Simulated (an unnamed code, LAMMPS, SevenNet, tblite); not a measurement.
How well does each level of theory give the lattice parameter a of zinc-blende CdS (metastable phase)?

Reference value: 5.832 Å (measured, room temperature, no zero-point or thermal correction, our sources range from 5.818 to 5.832; as tabulated in arXiv:1206.3780).

### Question
What do Stillinger–Weber CdTeZnSeHgS0.sw, GFN2-xTB, SevenNet-l3i5, LDA, PBE, PBEsol-D3(BJ), r²SCAN, r²SCAN+rVV10, PBE0, Hartree–Fock give, and how far is each from the reference?

### Answer

```csv
level (code),value (Å),difference (%)
Stillinger–Weber CdTeZnSeHgS0.sw (LAMMPS),5.835,+0.05
GFN2-xTB (tblite),6.066,+4.01
SevenNet-l3i5,5.940,+1.85
LDA (unnamed code),5.757,-1.29
PBE (unnamed code),5.927,+1.63
PBEsol-D3(BJ) (unnamed code),5.769,-1.08
r²SCAN (unnamed code),5.878,+0.79
r²SCAN+rVV10 (unnamed code),5.850,+0.31
PBE0 (unnamed code),5.881,+0.84
Hartree–Fock (unnamed code),6.038,+3.53
```

Leaving aside Stillinger–Weber CdTeZnSeHgS0.sw (doubt noted below): The reference is not for a static lattice or low temperature, so close values are not ranked against it. Off by more than 1.25 %, or 1.75 % on the side where a correction would as a rule narrow the miss (bounds picked here): GFN2-xTB (+4.01 %), Hartree–Fock (+3.53 %), SevenNet-l3i5 (+1.85 %), PBE (+1.63 %).

The reference isn't brought to a static lattice, while the calculations are for one, so the differences are not the levels' errors alone. A static lattice is as a rule a little smaller than the measured one.  Stillinger–Weber CdTeZnSeHgS0.sw: the potential was made for compounds of this family, so the lattice parameter may have been part of its fit. GFN2-xTB: the method was fitted mainly to molecules. GFN2-xTB: the gap of the solid is closed in this run. GFN2-xTB: the run uses a supercell at the zone centre in place of a k mesh. Cutoffs and k meshes differ between the levels. The unnamed code's density-functional and Hartree–Fock values are scalar-relativistic unless marked +SOC, with PAW data made under PBE.

Empirical potentials (Stillinger–Weber CdTeZnSeHgS0.sw) are fitted to chosen data: where that held the value shown, agreement is built in, and what lay outside the fit can be far off. Machine-learned potentials (SevenNet-l3i5) are trained on DFT data: a solid inside that data is no test of them.

Differences are worked out from the printed values.

The unnamed code is an electronic-structure program.
